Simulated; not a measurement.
YN (rock salt, Fm-3m), DFT-PBE with PAW potentials, all energies at zero smearing, with the estimated change up to a 700 eV cutoff added, with one set of potentials and settings (totals compare only within such a set). Cell of 2 atoms (1 Y, 1 N): -4236.105 eV.

```json
[
 {"element": "Y", "reference phase": "P6_3/mmc, 2 atoms in the cell", "E (eV/atom)": "-3848.6897"},
 {"element": "N", "reference phase": "Pa-3, 8 atoms in the cell", "E (eV/atom)": "-384.0342"}
]
```

Formation energy per atom, worked out: (-4236.105 − 1×(-3848.6897) − 1×(-384.0342))/2 = -1.691 eV/atom (-163 kJ per mol of atoms), at 0 K, without zero-point energy or fitted corrections.

Measured, for comparison: ΔH_f (eV/atom) -1.55 [room temperature; 298 K; as given in Rico Friedrich, Stefano Curtarolo, The Journal of Chemical Physics (2024), arXiv:2310.18187] against -1.69. The calculation is for a static lattice.

The cell was relaxed with PBE under the symmetry of its start. The run is not spin-polarised. The references are the lowest solids computed at this level, not always the standard phases (solids in place of the gases).

Potentials: the earlier of the program's two PAW sets.
